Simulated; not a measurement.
# AlH₃+ (doublet): trial inputs and their diagnosis at scale of all distances = 1.782

3 inputs are run for AlH₃+ (doublet) as typed; the log has to tell whether the result can be used and what must change.

Method: the settings change from run to run; program: unnamed code, Gaussian basis.

17 further runs of the same task are left out: 12 that didn't finish, 5 set aside as unsound or not needed.

## (1) The geometry

The geometry derives from a PBE0/def2-TZVP stationary point (not a proven minimum). All distances are scaled together.

4 atoms, charge 1, spin multiplicity 2.

Atoms are counted from 1 here; the program's logs count them from 0.

No contacts short enough for the rule that draws bonds.

Geometry (Å):

```xyz
4

Al    0.00000    0.10183    0.00000
H     0.00000    0.40306   -2.76424
H     0.00000    0.40307    2.76423
H     0.00000   -3.53198    0.00001
```

## (2) Attempt 1

Input file in.yaml:

```yaml
crystal:
  periodic: [false, false, false]
  atoms:
    - {symbol: Al, position_ang: [0.000000, 0.101829, 0.000000]}
    - {symbol: H, position_ang: [0.000000, 0.403056, -2.764236]}
    - {symbol: H, position_ang: [0.000000, 0.403069, 2.764234]}
    - {symbol: H, position_ang: [0.000000, -3.531976, 0.000008]}
basis:
  gaussian: {orbitals: def2-mTZVP}
total_charge: 1
magnetization: {spin_polarized: false, initial_magnetization: 1}
hamiltonian: {xc: pbe}
correlation: {method: sc_nevpt2, electrons: valence, active_space: {window: {electrons: 3, orbitals: 3}}}
accuracy: high
scf: {lower_state_search: off}
```

The run is started by

```
dft run in.yaml --threads 1 --pin off --events-out ev --progress --plain --max-ram 2393MiB
```

The log of the run:

```text
Error: invalid value for `correlation.active_space`: it starts from restricted Hartree–Fock orbitals; set hamiltonian.xc: hf without magnetization.spin_polarized
```

Wall time 0.03 s (1 thread of Intel Xeon at 2.50GHz, shared host).

What is wrong: The run was refused. An active space is asked on a functional's orbitals. To mend it, start from Hartree-Fock.

## (3) Attempt 2

Input file in.yaml:

```yaml
crystal:
  periodic: [false, false, false]
  atoms:
    - {symbol: Al, position_ang: [0.000000, 0.101829, 0.000000]}
    - {symbol: H, position_ang: [0.000000, 0.403056, -2.764236]}
    - {symbol: H, position_ang: [0.000000, 0.403069, 2.764234]}
    - {symbol: H, position_ang: [0.000000, -3.531976, 0.000008]}
basis:
  gaussian: {orbitals: "6-31G*"}
total_charge: 1
magnetization: {spin_polarized: false, initial_magnetization: 1}
correlation: {method: fic_mrcisd_q, electrons: all}
accuracy: high
```

Same command.

The log of the run:

```text
Error: this correlation method needs an active space: name one as the reference
```

Run time: 0.07 s. Hardware: 1 thread of Intel Xeon at 2.50GHz, shared host.

**Diagnosis.** The run was refused. This method needs an active space and has none. Cure: add an active_space block.

## (4) Attempt 3

Input file in.yaml:

```yaml
crystal:
  periodic: [false, false, false]
  atoms:
    - {symbol: Al, position_ang: [0.000000, 0.101829, 0.000000]}
    - {symbol: H, position_ang: [0.000000, 0.403056, -2.764236]}
    - {symbol: H, position_ang: [0.000000, 0.403069, 2.764234]}
    - {symbol: H, position_ang: [0.000000, -3.531976, 0.000008]}
basis:
  gaussian: {orbitals: def2-mTZVP}
total_charge: 1
magnetization: {spin_polarized: false, initial_magnetization: 5}
correlation: {active_space: {ras: {orbitals: [0, 5, 21], electrons: 5, max_holes: 3, max_particles: 3}, fixed_orbitals: true}}
```

Same command.

The log of the run:

```text
Functional definition: HF
  name "HF"
  cite "Fock, Z. Phys. 61, 126 (1930) doi:10.1007/BF01340294"
  parent pbe
  exchange = exact_x
  correlation = 0
303 factors; integrals over basis functions are off by at most 3.3e-4 eV
mean field evaluation 1: about -6611.7645 eV, gradient 8.7e0 eV
mean field evaluation 2: about -6611.7668 eV, gradient 8.7e0 eV
mean field evaluation 4: about -6613.3205 eV, gradient 5.8e-1 eV
mean field evaluation 8: about -6613.3201 eV, gradient 1.1e-3 eV
mean field evaluation 16: about -6613.2431 eV, gradient 4.3e-4 eV
mean field evaluation 32: about -6613.3120 eV, gradient 3.4e-1 eV
mean field evaluation 64: about -6613.2953 eV, gradient 7.1e-2 eV
mean field evaluation 96: about -6612.3503 eV, gradient 1.0e0 eV
mean field -6613.32011410 eV, -243.0350315239 hartree, gradient 1.7e-6 eV, S^2 8.750000; 13 other end points of the search recorded, 0 dependent functions left out
reference -6613.32011410 eV, -243.0350315239 hartree; 10, 5 occupied and 21, 26 virtual orbitals, 303 factors
state -6613.40496262 eV, -243.0381496495 hartree
Total energy: -6613.40496262 eV, -243.0381496495 hartree
```

Wall time 3.1 s (1 thread of Intel Xeon at 2.50GHz, shared host).

Diagnosis: The run converged, which proves nothing about the input. Far too many unpaired electrons are asked for. Its energy belongs to the state of multiplicity 6, not to the doublet that was meant. Fix: set initial_magnetization to that of the wanted state.

## (5) Summary

```tsv
attempt	level	ended	cause	time
1	NEVPT2(3,3)/def2-mTZVP	refused	an active space is asked on a functional's orbitals	0.03 s
2	'fic_mrcisd_q'/6-31G*	refused	this method needs an active space and has none	0.07 s
3	CISDT/def2-mTZVP	converged	far too many unpaired electrons are asked for	3.1 s
```

2 refused, 1 converged. The input that converges on a wrong geometry or spin is the dangerous one: no error points at it, so geometry and ⟨S²⟩ have to be checked.
